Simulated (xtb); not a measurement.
xtb input (GFN1-xTB):

```bash
xtb mol.xyz --gfn 1 --sp --chrg -1 --uhf 0
```
mol.xyz:
```
3

N     -0.00356243     0.11201664     0.09548205
H      0.80776927    -0.37468272    -0.32489897
H     -0.78283228    -0.40943375    -0.34347535
```

Output:

```
-----------------------------------------------------------
     |                   =====================                   |
     |                           x T B                           |
     |                   =====================                   |
     |                         S. Grimme                         |
     |          Mulliken Center for Theoretical Chemistry        |
     |                    University of Bonn                     |
      -----------------------------------------------------------

   xtb is free software: you can redistribute it and/or modify it under
   the terms of the GNU Lesser General Public License as published by
   the Free Software Foundation, either version 3 of the License, or
   (at your option) any later version.

   xtb is distributed in the hope that it will be useful,
   but WITHOUT ANY WARRANTY; without even the implied warranty of
   MERCHANTABILITY or FITNESS FOR A PARTICULAR PURPOSE.  See the
   GNU Lesser General Public License for more details.

   Cite this work as:
   * C. Bannwarth, E. Caldeweyher, S. Ehlert, A. Hansen, P. Pracht,
     J. Seibert, S. Spicher, S. Grimme, WIREs Comput. Mol. Sci., 2020, 11,
     e01493. DOI: 10.1002/wcms.1493

   for GFN2-xTB:
   * C. Bannwarth, S. Ehlert and S. Grimme., J. Chem. Theory Comput., 2019,
     15, 1652-1671. DOI: 10.1021/acs.jctc.8b01176
   for GFN1-xTB:
   * S. Grimme, C. Bannwarth, P. Shushkov, J. Chem. Theory Comput., 2017,
     13, 1989-2009. DOI: 10.1021/acs.jctc.7b00118
   for GFN0-xTB:
   * P. Pracht, E. Caldeweyher, S. Ehlert, S. Grimme, ChemRxiv, 2019, preprint.
     DOI: 10.26434/chemrxiv.8326202.v1
   for GFN-FF:
   * S. Spicher and S. Grimme, Angew. Chem. Int. Ed., 2020, 59, 15665-15673.
     DOI: 10.1002/anie.202004239

   for ALPB and GBSA implicit solvation:
   * S. Ehlert, M. Stahn, S. Spicher, S. Grimme, J. Chem. Theory Comput.,
     2021, 17, 4250-4261. DOI: 10.1021/acs.jctc.1c00471

   for ddCOSMO and CPCM-X implicit solvation:
   * M. Stahn, S. Ehlert, S. Grimme, J. Phys. Chem. A,
     2023, XX, XXXX-XXXX. DOI: 10.1021/acs.jpca.3c04382

   for DFT-D4:
   * E. Caldeweyher, C. Bannwarth and S. Grimme, J. Chem. Phys., 2017,
     147, 034112. DOI: 10.1063/1.4993215
   * E. Caldeweyher, S. Ehlert, A. Hansen, H. Neugebauer, S. Spicher,
     C. Bannwarth and S. Grimme, J. Chem. Phys., 2019, 150, 154122.
     DOI: 10.1063/1.5090222
   * E. Caldeweyher, J.-M. Mewes, S. Ehlert and S. Grimme, Phys. Chem. Chem. Phys.
     2020, 22, 8499-8512. DOI: 10.1039/D0CP00502A

   for sTDA-xTB:
   * S. Grimme and C. Bannwarth, J. Chem. Phys., 2016, 145, 054103.
     DOI: 10.1063/1.4959605

   in the mass-spec context:
   * V. Asgeirsson, C. Bauer and S. Grimme, Chem. Sci., 2017, 8, 4879.
     DOI: 10.1039/c7sc00601b
   * J. Koopman and S. Grimme, ACS Omega 2019, 4, 12, 15120-15133.
     DOI: 10.1021/acsomega.9b02011

   for metadynamics refer to:
   * S. Grimme, J. Chem. Theory Comput., 2019, 155, 2847-2862
     DOI: 10.1021/acs.jctc.9b00143

   for SPH calculations refer to:
   * S. Spicher and S. Grimme, J. Chem. Theory Comput., 2021, 17, 1701-1714
     DOI: 10.1021/acs.jctc.0c01306

   for ONIOM refer to:
   * C. Plett, A. Katbashev, S. Ehlert, S. Grimme, M. Bursch,
     Phys. Chem. Chem. Phys., 2023, 25, 17860-17868. DOI: 10.1039/D3CP02178E

   for DIPRO refer to:
   * J. Kohn, N. Gildemeister, S. Grimme, D. Fazzi, A. Hansen,
     J. Chem. Phys., 2023, just accepted.

   for PTB refer to:
   * S. Grimme, M. Mueller, A. Hansen, J. Chem. Phys., 2023, 158, 124111.
     DOI: 10.1063/5.0137838

   with help from (in alphabetical order)
   P. Atkinson, C. Bannwarth, F. Bohle, G. Brandenburg, E. Caldeweyher
   M. Checinski, S. Dohm, S. Ehlert, S. Ehrlich, I. Gerasimov, C. Hölzer
   A. Katbashev, J. Kohn, J. Koopman, C. Lavigne, S. Lehtola, F. März, M. Müller,
   F. Musil, H. Neugebauer, J. Pisarek, C. Plett, P. Pracht, F. Pultar,
   J. Seibert, P. Shushkov, S. Spicher, M. Stahn, M. Steiner, T. Strunk,
   J. Stückrath, T. Rose, and J. Unsleber

   ID    Z sym.   atoms
    1    7 N      1
    2    1 H      2, 3

           -------------------------------------------------
          |                Calculation Setup                |
           -------------------------------------------------

           -------------------------------------------------
          |                 G F N 1 - x T B                 |
           -------------------------------------------------

        Reference                      10.1021/acs.jctc.7b00118
      * Hamiltonian:
        H0-scaling (s, p, d)           1.850000    2.250000    2.000000
        zeta-weighting                 0.000000
      * Dispersion:
        s8                             2.400000
        a1                             0.630000
        a2                             5.000000
        s9                             0.000000
      * Repulsion:
        kExp                           1.500000
        rExp                           1.000000
      * Coulomb:
        alpha                          2.000000
        third order                    atomic
        anisotropic                    false
      * Halogen bond correction:
        rad-scale                      1.300000
        damping                        0.440000

          ...................................................
          :                      SETUP                      :
          :.................................................:
          :  # basis functions                   8          :
          :  # atomic orbitals                   8          :
          :  # shells                            6          :
          :  # electrons                         8          :
          :  # halogen bonds                     0          :
          :  max. iterations                   250          :
          :  Hamiltonian                  GFN1-xTB          :
          :  restarted?                      false          :
          :  GBSA solvation                  false          :
          :  PC potential                    false          :
          :  electronic temp.          300.0000000     K    :
          :  accuracy                    1.0000000          :
          :  -> integral cutoff          0.2500000E+02      :
          :  -> integral neglect         0.1000000E-07      :
          :  -> SCF convergence          0.1000000E-05 Eh   :
          :  -> wf. convergence          0.2000000E-04 e    :
          :  Broyden damping             0.4000000          :
          :  net charge                         -1          :
          :  unpaired electrons                  0          :
          ...................................................

 iter      E             dE          RMSdq      gap      omega  full diag
   1     -4.4020050 -0.440201E+01  0.718E+00    5.23       0.0  T
   2     -4.4022344 -0.229396E-03  0.434E+00    5.39       1.0  T
   3     -4.4022571 -0.227035E-04  0.121E-01    5.52       1.0  T
   4     -4.4022699 -0.127742E-04  0.316E-03    5.47      18.2  T
   5     -4.4022699 -0.870850E-08  0.798E-06    5.47    7234.8  T
   6     -4.4022699 -0.532907E-14  0.159E-06    5.47   36381.1  T

   *** convergence criteria satisfied after 6 iterations ***

         #    Occupation            Energy/Eh            Energy/eV
      -------------------------------------------------------------
         1        2.0000           -0.3294883              -8.9658
         2        2.0000           -0.1415833              -3.8527
         3        2.0000           -0.0385954              -1.0502
         4        2.0000            0.0294816               0.8022 (HOMO)
         5                          0.2305821               6.2745 (LUMO)
         6                          0.2950462               8.0286
         7                          0.5852795              15.9263
         8                          0.8456948              23.0125
      -------------------------------------------------------------
                  HL-Gap            0.2011005 Eh            5.4722 eV
             Fermi-level            0.1300319 Eh            3.5383 eV

 SCC (total)                   0 d,  0 h,  0 min,  0.006 sec
 SCC setup                      ...        0 min,  0.000 sec (  2.138%)
 Dispersion                     ...        0 min,  0.000 sec (  0.497%)
 classical contributions        ...        0 min,  0.000 sec (  0.259%)
 integral evaluation            ...        0 min,  0.000 sec (  4.654%)
 iterations                     ...        0 min,  0.005 sec ( 81.566%)
 molecular gradient             ...        0 min,  0.001 sec (  8.805%)
 printout                       ...        0 min,  0.000 sec (  1.823%)

         :::::::::::::::::::::::::::::::::::::::::::::::::::::
         ::                     SUMMARY                     ::
         :::::::::::::::::::::::::::::::::::::::::::::::::::::
         :: total energy              -4.372559551319 Eh    ::
         :: gradient norm              0.012469005856 Eh/a0 ::
         :: HOMO-LUMO gap              5.472223641422 eV    ::
         ::.................................................::
         :: SCC energy                -4.402269885416 Eh    ::
         :: -> electrostatic           0.258576392878 Eh    ::
         :: repulsion energy           0.029886571781 Eh    ::
         :: dispersion energy         -0.000176237685 Eh    ::
         :: halogen bond corr.         0.000000000000 Eh    ::
         :: add. restraining           0.000000000000 Eh    ::
         :: total charge              -1.000000000000 e     ::
         :::::::::::::::::::::::::::::::::::::::::::::::::::::

           -------------------------------------------------
          |                Property Printout                |
           -------------------------------------------------

    * Orbital Energies and Occupations

         #    Occupation            Energy/Eh            Energy/eV
      -------------------------------------------------------------
         1        2.0000           -0.3294883              -8.9658
         2        2.0000           -0.1415833              -3.8527
         3        2.0000           -0.0385954              -1.0502
         4        2.0000            0.0294816               0.8022 (HOMO)
         5                          0.2305821               6.2745 (LUMO)
         6                          0.2950462               8.0286
         7                          0.5852795              15.9263
         8                          0.8456948              23.0125
      -------------------------------------------------------------
                  HL-Gap            0.2011005 Eh            5.4722 eV
             Fermi-level            0.1300319 Eh            3.5383 eV

  Mulliken/CM5 charges         n(s)   n(p)   n(d)
     1N    -1.07521 -1.42005   1.537  4.538  0.000
     2H     0.03760  0.21003   0.962  0.000  0.000
     3H     0.03760  0.21003   0.962  0.000  0.000

Wiberg/Mayer (AO) data.
largest (>0.10) Wiberg bond orders for each atom

 ---------------------------------------------------------------------------
     #   Z sym  total        # sym  WBO       # sym  WBO       # sym  WBO
 ---------------------------------------------------------------------------
     1   7 N    2.044 --     3 H    1.022     2 H    1.022
     2   1 H    1.024 --     1 N    1.022
     3   1 H    1.024 --     1 N    1.022
 ---------------------------------------------------------------------------

Topologies differ in total number of bonds
Writing topology from bond orders to xtbtopo.mol

 dipole moment from electron density (au)
     X       Y       Z
   0.0244  -0.7679  -0.6546  total (Debye):    2.566

           -------------------------------------------------
          | TOTAL ENERGY               -4.372559551319 Eh   |
          | GRADIENT NORM               0.012469005856 Eh/α |
Note: The following floating-point exceptions are signalling: IEEE_DENORMAL
normal termination of xtb
          | HOMO-LUMO GAP               5.472223641422 eV   |
           -------------------------------------------------

------------------------------------------------------------------------
------------------------------------------------------------------------
 total:
 SCF:
```
